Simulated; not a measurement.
Te2Pt (P-3m1): measured values beside static-lattice DFT from the program (plane waves, PAW), each functional on its own relaxed cell.

Basis and source of the measured values:
- a, c: temperature not stated; as given in arXiv:2312.15371

```csv
quantity,measured,LDA,PBE+D3(BJ)
a (Å),4.026,4.020,4.053
c (Å),5.221,5.091,5.090
```

Where the basis is not the static lattice, differences also hold thermal and zero-point effects, which the calculations leave out.

Weakly bound layers, chains or molecules computed without a dispersion correction, so cells and soft constants are ill determined: Te2Pt, P-3m1 (Te on 2d, Pt on 1a) with LDA. All cells were relaxed under the symmetry of their starts (and spin orders); stability against distortions was not tested throughout. Named crystals with no word on spin ran without spin polarisation. Scalar-relativistic: spin–orbit coupling is off unless named, which matters more the heavier the elements.

Potentials: the earlier of the program's two PAW sets. The files were generated under PBE; for other functionals the program regenerates the frozen cores, and for LDA and PBEsol the local potential too.

The program is a plane-wave DFT code.
